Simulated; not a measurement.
**AlH3+ (doublet): wave-function methods side by side at angle H2–Al1–H3 = 73.3°, aug-cc-pVDZ**

Aim: climb from Hartree-Fock through coupled cluster and multireference methods for AlH3+ (doublet) at one geometry and basis, and see what each rung misses.

Computed with an electronic-structure code, Gaussian basis. Level: aug-cc-pVDZ, core rule «outside noble gas», up to 5 orbitals frozen.

Plan: UHF; CCSD(T) on ROHF; CCSD(T) on UHF; BCCD(T) on ROHF; CISD; CCSDT(Q) on ROHF; CCSDT(Q) on UHF; CASSCF and MRCISD+Q, 3 electrons in 3 orbitals; CASSCF and NEVPT2, 3 electrons in 3 orbitals; Full CI.

11 further runs of the same task are left out: 4 for a known fault of the program, 5 that didn't finish, 2 set aside as unsound or not needed.

## Step 1: The system

The geometry derives from a PBE0/def2-TZVP stationary point (not a proven minimum). One angle is set to the value named; bond lengths are kept.

4 atoms, charge 1, spin multiplicity 2.

Atoms are counted from 1 here; the program's logs count them from 0.

Bond lengths: Al1–H2 1.560 Å, Al1–H3 1.560 Å. Angles: H2–Al1–H3 73.3°.

In the tables R marks a restricted open-shell determinant and U an unrestricted one; 'pair' is the active space of 3 electrons in 3 orbitals; energies count from the table's Hartree-Fock row.

## Step 2: UHF

Input file in.yaml:

```yaml
crystal:
  periodic: [false, false, false]
  atoms:
    - {symbol: Al, position_ang: [0.000000, -0.015607, 0.000000]}
    - {symbol: H, position_ang: [0.000000, 1.236282, -0.931431]}
    - {symbol: H, position_ang: [0.000000, 1.236282, 0.931431]}
    - {symbol: H, position_ang: [0.000000, -2.054779, 0.000000]}
basis:
  gaussian: {orbitals: aug-cc-pVDZ}
total_charge: 1
magnetization: {spin_polarized: true, initial_magnetization: 1}
hamiltonian: {xc: hf}
output: {orbitals: {seedname: orbitals}}
```

Run with:

```
$ dft run in.yaml --threads 1 --pin off --events-out ev --progress --plain --max-ram 2393MiB
```

Standard output:

```text
Functional definition: HF
  name "HF"
  cite "Fock, Z. Phys. 61, 126 (1930) doi:10.1007/BF01340294"
  parent pbe
  exchange = exact_x
  correlation = 0
627 factors; their error is unknown
mean field evaluation 1: about -6617.5956 eV, gradient 6.5e0 eV
mean field evaluation 2: about -6618.1358 eV, gradient 2.4e0 eV
mean field evaluation 4: about -6618.2329 eV, gradient 3.4e-1 eV
mean field evaluation 8: about -6618.2439 eV, gradient 2.6e-1 eV
mean field evaluation 16: about -6617.8369 eV, gradient 6.5e0 eV
mean field evaluation 32: about -6602.8680 eV, gradient 1.2e1 eV
mean field evaluation 64: about -6618.2581 eV, gradient 1.7e-1 eV
mean field -6618.50512623 eV, -243.2255772050 hartree, gradient 2.6e-5 eV, S^2 0.872037; 0 other end points of the search recorded, 0 dependent functions left out
reference -6618.50512623 eV, -243.2255772050 hartree; 8, 7 occupied and 46, 47 virtual orbitals, 627 factors
Total energy: -6618.50512623 eV, -243.2255772050 hartree
```

It took 0.88 s on 1 thread of Arm Neoverse N1, shared host.

From the report: ⟨S²⟩ of the determinant 0.872 (pure doublet: 0.75).

## Step 3: CCSD(T) on ROHF

in.yaml, as its differences from that of step 2:

```diff
@@ -10,4 +10,3 @@
 total_charge: 1
-magnetization: {spin_polarized: true, initial_magnetization: 1}
-hamiltonian: {xc: hf}
-output: {orbitals: {seedname: orbitals}}
+magnetization: {spin_polarized: false, initial_magnetization: 1}
+correlation: {method: ccsd_t, electrons: outside_noble_gas}
```

Same command.

Standard output:

```text
Functional definition: HF
  name "HF"
  cite "Fock, Z. Phys. 61, 126 (1930) doi:10.1007/BF01340294"
  parent pbe
  exchange = exact_x
  correlation = 0
522 factors; integrals over basis functions are off by at most 1.1e-3 eV
mean field evaluation 1: about -6617.8243 eV, gradient 7.0e0 eV
mean field evaluation 2: about -6617.8241 eV, gradient 7.0e0 eV
mean field evaluation 4: about -6618.2293 eV, gradient 2.5e-1 eV
mean field evaluation 8: about -6618.2300 eV, gradient 3.2e-4 eV
mean field evaluation 16: about -6616.8117 eV, gradient 4.3e0 eV
mean field evaluation 32: about -6618.2195 eV, gradient 2.7e-1 eV
mean field evaluation 64: about -6617.0035 eV, gradient 7.4e-7 eV
mean field -6618.22997937 eV, -243.2154657443 hartree, gradient 1.1e-6 eV, S^2 0.750000; 5 other end points of the search recorded, 0 dependent functions left out
mean field evaluation 96: about -6618.3858 eV, gradient 1.6e0 eV
determinant -6618.22997937 eV, -243.2154657443 hartree, with singles and doubles -6620.89650160 eV, -243.3134586291 hartree
determinant -6617.00352068 eV, -243.1703942190 hartree, with singles and doubles -6619.34666151 eV, -243.2565030564 hartree
5 core orbitals not correlated: weight in the atoms' cores, before any rotation towards them, 1.000 or more for the frozen orbitals, at most 0.000 for the correlated occupied ones
reference -6618.22997937 eV, -243.2154657443 hartree; 3, 2 occupied and 46, 47 virtual orbitals, 522 factors
second order -1.80436512 eV of doubles, -0.13019017 eV of singles
cycle   1  -2.61732828 eV  change   -7.8e-2 eV  update   1.8e-2
cycle   2  -2.62304802 eV  change   -5.7e-3 eV  update   5.8e-3
cycle   3  -2.62699506 eV  change   -3.9e-3 eV  update   2.2e-3
cycle   4  -2.62822433 eV  change   -1.2e-3 eV  update   7.7e-4
cycle   5  -2.62866752 eV  change   -4.4e-4 eV  update   4.2e-4
cycle   6  -2.62883645 eV  change   -1.7e-4 eV  update   2.2e-4
cycle   7  -2.62889571 eV  change   -5.9e-5 eV  update   1.1e-4
cycle   8  -2.62889174 eV  change    4.0e-6 eV  update   4.9e-5
cycle   9  -2.62887692 eV  change    1.5e-5 eV  update   2.2e-5
cycle  10  -2.62888043 eV  change   -3.5e-6 eV  update   1.0e-5
cycle  11  -2.62888165 eV  change   -1.2e-6 eV  update   3.3e-6
perturbative correction -0.04867975 eV, -0.0017889478 hartree
Total energy: -6620.90754077 eV, -243.3138643110 hartree
```

Run time: 3 s. Hardware: 1 thread of Arm Neoverse N1, shared host.

From the report: correlation -2.6776 eV; T1 0.031; largest double amplitude 0.13.

## Step 4: CCSD(T) on UHF

in.yaml, as its differences from that of step 3:

```diff
@@ -10,3 +10,3 @@
 total_charge: 1
-magnetization: {spin_polarized: false, initial_magnetization: 1}
+magnetization: {spin_polarized: true, initial_magnetization: 1}
 correlation: {method: ccsd_t, electrons: outside_noble_gas}
```

Same command.

Standard output:

```text
Functional definition: HF
  name "HF"
  cite "Fock, Z. Phys. 61, 126 (1930) doi:10.1007/BF01340294"
  parent pbe
  exchange = exact_x
  correlation = 0
522 factors; integrals over basis functions are off by at most 1.1e-3 eV
mean field evaluation 1: about -6617.8373 eV, gradient 6.5e0 eV
mean field evaluation 2: about -6617.8370 eV, gradient 6.5e0 eV
mean field evaluation 4: about -6618.4645 eV, gradient 6.2e-1 eV
mean field evaluation 8: about -6618.4962 eV, gradient 4.3e-1 eV
mean field evaluation 16: about -6618.3771 eV, gradient 2.4e0 eV
mean field evaluation 32: about -6618.5056 eV, gradient 6.7e-5 eV
mean field evaluation 64: about -6617.0257 eV, gradient 1.8e-1 eV
mean field evaluation 96: about -6618.5048 eV, gradient 8.3e-2 eV
mean field -6618.50555866 eV, -243.2255930965 hartree, gradient 8.5e-6 eV, S^2 0.872035; 5 other end points of the search recorded, 0 dependent functions left out
determinant -6618.50555866 eV, -243.2255930965 hartree, with singles and doubles -6620.88786234 eV, -243.3131411420 hartree
determinant -6617.02932026 eV, -243.1713423358 hartree, with singles and doubles -6619.35069036 eV, -243.2566511137 hartree
5 core orbitals not correlated: weight in the atoms' cores, before any rotation towards them, 1.000 or more for the frozen orbitals, at most 0.000 for the correlated occupied ones
reference -6618.50555866 eV, -243.2255930965 hartree; 3, 2 occupied and 46, 47 virtual orbitals, 522 factors
second order -1.59955023 eV of doubles, -0.00000000 eV of singles
cycle   1  -2.34299633 eV  change   -9.2e-2 eV  update   2.1e-2
cycle   2  -2.34764218 eV  change   -4.6e-3 eV  update   7.0e-3
cycle   3  -2.35268627 eV  change   -5.0e-3 eV  update   2.7e-3
cycle   4  -2.35537223 eV  change   -2.7e-3 eV  update   1.1e-3
cycle   5  -2.35679433 eV  change   -1.4e-3 eV  update   6.3e-4
cycle   6  -2.35743387 eV  change   -6.4e-4 eV  update   3.2e-4
cycle   7  -2.35755376 eV  change   -1.2e-4 eV  update   1.4e-4
cycle   8  -2.35754038 eV  change    1.3e-5 eV  update   6.2e-5
cycle   9  -2.35751797 eV  change    2.2e-5 eV  update   3.2e-5
cycle  10  -2.35751903 eV  change   -1.1e-6 eV  update   1.3e-5
cycle  11  -2.35752063 eV  change   -1.6e-6 eV  update   4.1e-6
perturbative correction -0.04329917 eV, -0.0015912150 hartree
Total energy: -6620.90637845 eV, -243.3138215967 hartree
```

Wall time 2.8 s (1 thread of Arm Neoverse N1, shared host).

From the report: ⟨S²⟩ of the determinant 0.872 (pure doublet: 0.75); correlation -2.4008 eV; T1 0.045; largest double amplitude 0.13.

## Step 5: BCCD(T) on ROHF

in.yaml, as its differences from that of step 4:

```diff
@@ -10,3 +10,3 @@
 total_charge: 1
-magnetization: {spin_polarized: true, initial_magnetization: 1}
-correlation: {method: ccsd_t, electrons: outside_noble_gas}
+magnetization: {spin_polarized: false, initial_magnetization: 1}
+correlation: {method: bccd_t, electrons: outside_noble_gas}
```

The command is unchanged.

Standard output:

```text
Functional definition: HF
  name "HF"
  cite "Fock, Z. Phys. 61, 126 (1930) doi:10.1007/BF01340294"
  parent pbe
  exchange = exact_x
  correlation = 0
522 factors; integrals over basis functions are off by at most 1.1e-3 eV
mean field evaluation 1: about -6617.8243 eV, gradient 7.0e0 eV
mean field evaluation 2: about -6617.8241 eV, gradient 7.0e0 eV
mean field evaluation 4: about -6618.2293 eV, gradient 2.5e-1 eV
mean field evaluation 8: about -6618.2300 eV, gradient 3.2e-4 eV
mean field evaluation 16: about -6616.8117 eV, gradient 4.3e0 eV
mean field evaluation 32: about -6618.2195 eV, gradient 2.7e-1 eV
mean field evaluation 64: about -6617.0035 eV, gradient 7.4e-7 eV
mean field -6618.22997937 eV, -243.2154657443 hartree, gradient 1.1e-6 eV, S^2 0.750000; 5 other end points of the search recorded, 0 dependent functions left out
mean field evaluation 96: about -6618.3858 eV, gradient 1.6e0 eV
determinant -6618.22997937 eV, -243.2154657443 hartree, with singles and doubles -6620.89650160 eV, -243.3134586291 hartree
determinant -6617.00352068 eV, -243.1703942190 hartree, with singles and doubles -6619.34666151 eV, -243.2565030564 hartree
5 core orbitals not correlated: weight in the atoms' cores, before any rotation towards them, 1.000 or more for the frozen orbitals, at most 0.000 for the correlated occupied ones
reference -6618.22997937 eV, -243.2154657443 hartree; 3, 2 occupied and 46, 47 virtual orbitals, 522 factors
second order -1.80436512 eV of doubles, -0.13019017 eV of singles
cycle   1  -2.62548128 eV  change   -8.6e-2 eV  update   1.9e-2
cycle   2  -2.62866998 eV  change   -3.2e-3 eV  update   6.4e-3
cycle   3  -2.63061438 eV  change   -1.9e-3 eV  update   2.8e-3
cycle   4  -2.63125990 eV  change   -6.5e-4 eV  update   1.4e-3
cycle   5  -2.63114816 eV  change    1.1e-4 eV  update   7.5e-4
cycle   6  -2.63107755 eV  change    7.1e-5 eV  update   2.7e-4
cycle   7  -2.63108124 eV  change   -3.7e-6 eV  update   9.0e-5
cycle   8  -2.63106324 eV  change    1.8e-5 eV  update   2.8e-5
cycle   9  -2.63105341 eV  change    9.8e-6 eV  update   9.2e-6
cycle  10  -2.63105196 eV  change    1.4e-6 eV  update   4.1e-6
perturbative correction -0.04688607 eV, -0.0017230312 hartree
Total energy: -6620.90791740 eV, -243.3138781518 hartree
```

Run time: 3.5 s. Hardware: 1 thread of Arm Neoverse N1, shared host.

From the report: correlation -2.6779 eV; largest double amplitude 0.13.

## Step 6: CISD

in.yaml, as its differences from that of step 5:

```diff
@@ -11,2 +11,2 @@
 magnetization: {spin_polarized: false, initial_magnetization: 1}
-correlation: {method: bccd_t, electrons: outside_noble_gas}
+correlation: {active_space: {ras: {orbitals: [2, 1, 46], electrons: 5, max_holes: 2, max_particles: 2}, fixed_orbitals: true}}
```

Launched as before.

Standard output:

```text
Functional definition: HF
  name "HF"
  cite "Fock, Z. Phys. 61, 126 (1930) doi:10.1007/BF01340294"
  parent pbe
  exchange = exact_x
  correlation = 0
522 factors; integrals over basis functions are off by at most 1.1e-3 eV
mean field evaluation 1: about -6617.8243 eV, gradient 7.0e0 eV
mean field evaluation 2: about -6617.8241 eV, gradient 7.0e0 eV
mean field evaluation 4: about -6618.2293 eV, gradient 2.5e-1 eV
mean field evaluation 8: about -6618.2300 eV, gradient 3.2e-4 eV
mean field evaluation 16: about -6617.0035 eV, gradient 6.4e-6 eV
mean field evaluation 32: about -6616.7412 eV, gradient 4.2e0 eV
mean field -6618.22997937 eV, -243.2154657443 hartree, gradient 1.1e-6 eV, S^2 0.750000; 5 other end points of the search recorded, 0 dependent functions left out
reference -6618.22997937 eV, -243.2154657443 hartree; 8, 7 occupied and 46, 47 virtual orbitals, 522 factors
state -6620.77238138 eV, -243.3088972951 hartree
Total energy: -6620.77238138 eV, -243.3088972951 hartree
```

Wall time 2.3 s (1 thread of Arm Neoverse N1, shared host).

From the report: 7,165 determinants.

## Step 7: CCSDT(Q) on ROHF

in.yaml, as its differences from that of step 6:

```diff
@@ -11,2 +11,2 @@
 magnetization: {spin_polarized: false, initial_magnetization: 1}
-correlation: {active_space: {ras: {orbitals: [2, 1, 46], electrons: 5, max_holes: 2, max_particles: 2}, fixed_orbitals: true}}
+correlation: {method: ccsdt_q, electrons: outside_noble_gas}
```

The command is unchanged.

Standard output:

```text
Functional definition: HF
  name "HF"
  cite "Fock, Z. Phys. 61, 126 (1930) doi:10.1007/BF01340294"
  parent pbe
  exchange = exact_x
  correlation = 0
912 factors; integrals over basis functions are off by at most 2.3e-7 eV
mean field evaluation 1: about -6617.8243 eV, gradient 7.0e0 eV
mean field evaluation 2: about -6617.8241 eV, gradient 7.0e0 eV
mean field evaluation 4: about -6618.2294 eV, gradient 2.5e-1 eV
mean field evaluation 8: about -6618.2300 eV, gradient 3.2e-4 eV
mean field evaluation 16: about -6616.8117 eV, gradient 4.3e0 eV
mean field evaluation 32: about -6618.2196 eV, gradient 2.7e-1 eV
mean field evaluation 64: about -6617.0035 eV, gradient 6.9e-7 eV
mean field -6618.23000661 eV, -243.2154667454 hartree, gradient 1.2e-6 eV, S^2 0.750000; 5 other end points of the search recorded, 0 dependent functions left out
mean field evaluation 96: about -6618.3860 eV, gradient 1.6e0 eV
determinant -6618.23000661 eV, -243.2154667454 hartree, with singles and doubles -6620.89652780 eV, -243.3134595919 hartree
determinant -6617.00354741 eV, -243.1703952013 hartree, with singles and doubles -6619.34668985 eV, -243.2565040976 hartree
5 core orbitals not correlated: weight in the atoms' cores, before any rotation towards them, 1.000 or more for the frozen orbitals, at most 0.000 for the correlated occupied ones
reference -6618.23000661 eV, -243.2154667454 hartree; 3, 2 occupied and 46, 47 virtual orbitals, 912 factors
second order -1.80437061 eV of doubles, -0.13019062 eV of singles
cycle   1  -2.37937305 eV  change   -4.4e-1 eV  update   6.6e-2
cycle   2  -2.66212521 eV  change   -2.8e-1 eV  update   3.3e-2
cycle   3  -2.68413789 eV  change   -2.2e-2 eV  update   1.2e-2
cycle   4  -2.69465753 eV  change   -1.1e-2 eV  update   5.8e-3
cycle   5  -2.69676497 eV  change   -2.1e-3 eV  update   3.1e-3
cycle   6  -2.69682398 eV  change   -5.9e-5 eV  update   1.8e-3
cycle   7  -2.69807936 eV  change   -1.3e-3 eV  update   1.1e-3
cycle   8  -2.69843311 eV  change   -3.5e-4 eV  update   5.6e-4
cycle   9  -2.69814114 eV  change    2.9e-4 eV  update   2.2e-4
cycle  10  -2.69825946 eV  change   -1.2e-4 eV  update   9.7e-5
cycle  11  -2.69829986 eV  change   -4.0e-5 eV  update   4.2e-5
cycle  12  -2.69830572 eV  change   -5.9e-6 eV  update   1.5e-5
cycle  13  -2.69829707 eV  change    8.6e-6 eV  update   6.8e-6
cycle  14  -2.69829241 eV  change    4.7e-6 eV  update   2.8e-6
cycle  15  -2.69829254 eV  change   -1.3e-7 eV  update   1.2e-6
cycle  16  -2.69829328 eV  change   -7.5e-7 eV  update   6.3e-7
cycle  17  -2.69829364 eV  change   -3.5e-7 eV  update   3.0e-7
perturbative correction -0.00139044 eV, -0.0000510978 hartree
Total energy: -6620.92969069 eV, -243.3146783055 hartree
```

It took 28 s on 1 thread of Arm Neoverse N1, shared host; peak memory 0.3 GiB.

From the report: correlation -2.6997 eV; T1 0.032; largest double amplitude 0.14.

(Part 1 of 2 ends here.)
